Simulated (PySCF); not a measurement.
# LiO (SMILES [Li][O]) at UPBE0/def2-TZVPPD

Aim: the energy change on altering one bond length of LiO at UPBE0/def2-TZVPPD, from 2 runs. 

The results are computed with PySCF 2.14.0.

5 further runs of the same task are left out: 2 that didn't finish, 3 set aside as unsound or not needed.

## (1) The system as given

LiO: 2 atoms, total charge 0, spin state doublet. SMILES: `[Li][O]`. The shape comes from GFN2-xTB, which is rough for such elements, and wasn't checked as a minimum.

Bond lengths: Li1–O2 1.566 Å.

## (2) The energy at UPBE0/def2-TZVPPD

mol.xyz reads:

```xyz
2
LiO
Li     0.000000     0.000000     0.000000
O      0.000000     0.000000     1.565800
```

job.py reads:

```python
# lithium oxide
from pyscf import gto, dft

molecule = gto.M(
    atom='mol.xyz',
    basis='def2-tzvppd',
    charge=0,
    verbose=3,
    spin=1,
    max_memory=1860,
)

mf = dft.UKS(molecule)
mf.xc = 'pbe0'
mf.conv_tol = 1e-10
mf.grids.level = 5
mf.kernel()
if not mf.converged:
    mf = mf.newton().run(mf.mo_coeff, mf.mo_occ)

e_final = mf.e_tot
print('E = %.10f Eh' % e_final)
```

The run is started by

```
$ OMP_NUM_THREADS=1 python job.py
```

Log:

```text
WARN: HOMO -0.428631574365671 >= LUMO -0.428631574365664

converged SCF energy = -82.6103004305765  <S^2> = 0.75346813  2S+1 = 2.0034651
E = -82.6103004306 Eh
```

Wall time 5.4 s (1 thread of Arm Neoverse V1, shared host); peak memory 0.3 GiB.

## (3) The distorted shape at the same level

run.py reads:

```python
from pyscf import gto, dft

mol = gto.M(
    atom='''
Li   0.000000   0.000000  -1.252600
O    0.000000   0.000000   1.565800
''',
    basis='def2-tzvppd',
    spin=1,
    charge=0,
    verbose=4,
    max_memory=1860,
)

mf = dft.UKS(mol, xc='pbe0')
mf.grids.level = 5
mf.conv_tol = 1e-10
mf.kernel()
if not mf.converged:
    mf = mf.newton().run(mf.mo_coeff, mf.mo_occ)

e_tot = mf.e_tot
print('E(%s) = %.9f' % ('PBE0', e_tot))
```

The run is started by

```
$ OMP_NUM_THREADS=1 python run.py
```

Log:

```text
PySCF version 2.14.0

[INPUT] num. atoms = 2
[INPUT] num. electrons = 11
[INPUT] charge = 0
[INPUT] spin (= nelec alpha-beta = 2S) = 1
[INPUT] symmetry False subgroup None
[INPUT] Mole.unit = angstrom
[INPUT] Symbol           X                Y                Z      unit          X                Y                Z       unit  Magmom
[INPUT]  1 Li     0.000000000000   0.000000000000  -1.252600000000 AA    0.000000000000   0.000000000000  -2.367070943630 Bohr   0.0
[INPUT]  2 O      0.000000000000   0.000000000000   1.565800000000 AA    0.000000000000   0.000000000000   2.958933165844 Bohr   0.0

nuclear repulsion = 4.50619254260573
number of shells = 24
number of NR pGTOs = 83
number of NR cGTOs = 62
basis = def2-tzvppd
ecp = {}

******** <class 'pyscf.dft.uks.UKS'> ********
method = UKS
initial guess = minao
damping factor = 0
level_shift factor = 0
DIIS = <class 'pyscf.scf.diis.CDIIS'>
diis_start_cycle = 1
diis_space = 8
diis_damp = 0
SCF conv_tol = 1e-10
SCF conv_tol_grad = None
SCF max_cycles = 50
direct_scf = True
direct_scf_tol = 1e-13
number electrons alpha = 6  beta = 5
XC library pyscf.dft.libxc version 7.0.0
    S. Lehtola, C. Steigemann, M. J.T. Oliveira, and M. A.L. Marques.,  SoftwareX 7, 1–5 (2018)
XC functionals = pbe0
radial grids:
    Treutler-Ahlrichs [JCP 102, 346 (1995); DOI:10.1063/1.469408] (M4) radial grids

becke partition: Becke, JCP 88, 2547 (1988); DOI:10.1063/1.454033
pruning grids: <function nwchem_prune>
grids dens level: 5
symmetrized grids: False
atomic radii adjust function: <function treutler_atomic_radii_adjust>
small_rho_cutoff = 0
Set gradient conv threshold to 1e-05
tot grids = 84552
init E= -82.3045221916034
[... the frontier-level lines of each cycle are left out ...]



cycle= 1 E= -82.4366051271353  delta_E= -0.132  |g|= 0.429  |ddm|= 0.689
cycle= 2 E= -78.1136023949476  delta_E= 4.32  |g|= 1.84  |ddm|= 1.63
cycle= 3 E= -82.5313689387918  delta_E= -4.42  |g|= 0.0742  |ddm|= 1.58
cycle= 4 E= -82.5357289602752  delta_E= -0.00436  |g|= 0.103  |ddm|= 0.22
cycle= 5 E= -82.5397802318613  delta_E= -0.00405  |g|= 0.0507  |ddm|= 0.036
cycle= 6 E= -82.5413289670965  delta_E= -0.00155  |g|= 0.00632  |ddm|= 0.0458
cycle= 7 E= -82.5414672688981  delta_E= -0.000138  |g|= 0.00459  |ddm|= 0.0206
cycle= 8 E= -82.5415779973184  delta_E= -0.000111  |g|= 0.0055  |ddm|= 0.0295
cycle= 9 E= -82.5416261393997  delta_E= -4.81e-05  |g|= 0.0034  |ddm|= 0.0271
cycle= 10 E= -82.5416326432716  delta_E= -6.5e-06  |g|= 0.000521  |ddm|= 0.00346
cycle= 11 E= -82.54163281311  delta_E= -1.7e-07  |g|= 4.07e-05  |ddm|= 0.000576
cycle= 12 E= -82.5416328251271  delta_E= -1.2e-08  |g|= 1.8e-05  |ddm|= 0.000423
cycle= 13 E= -82.5416328254596  delta_E= -3.32e-10  |g|= 6.88e-06  |ddm|= 4.76e-05
cycle= 14 E= -82.5416328254983  delta_E= -3.88e-11  |g|= 1.15e-06  |ddm|= 1.2e-05
Extra cycle  E= -82.5416328255047  delta_E= -6.39e-12  |g|= 1.43e-06  |ddm|= 3.01e-06
converged SCF energy = -82.5416328255047  <S^2> = 0.85267059  2S+1 = 2.1001625
E(PBE0) = -82.541632826
```

Wall time 6.6 s (1 thread of Arm Neoverse V1, shared host); peak memory 0.3 GiB.

## (4) What came out

At UPBE0/def2-TZVPPD:

```
                                                          quantity         value
                                         first shape: total energy  -82.61030 Eh
                                        first shape: dipole moment        6.11 D
                   first shape: HOMO energy (highest over α and β)      -6.07 eV
                    first shape: LUMO energy (lowest over α and β)      -1.82 eV
                                                 first shape: ⟨S²⟩         0.753
                                     distorted shape: total energy  -82.54163 Eh
                                    distorted shape: dipole moment        9.74 D
               distorted shape: HOMO energy (highest over α and β)      -4.63 eV
                distorted shape: LUMO energy (lowest over α and β)      -2.43 eV
                                             distorted shape: ⟨S²⟩         0.853
energy change with the Li1–O2 bond stretched from 1.566 to 2.818 Å      1.869 eV
```

With the Li1–O2 bond stretched from 1.566 to 2.818 Å the energy rises by 1.87 eV (43 kcal/mol). The first shape isn't relaxed at this level, so the change isn't measured from a minimum. ⟨S²⟩ (distorted shape) is 0.85 where a pure doublet has 0.75: the reference is spin-contaminated.
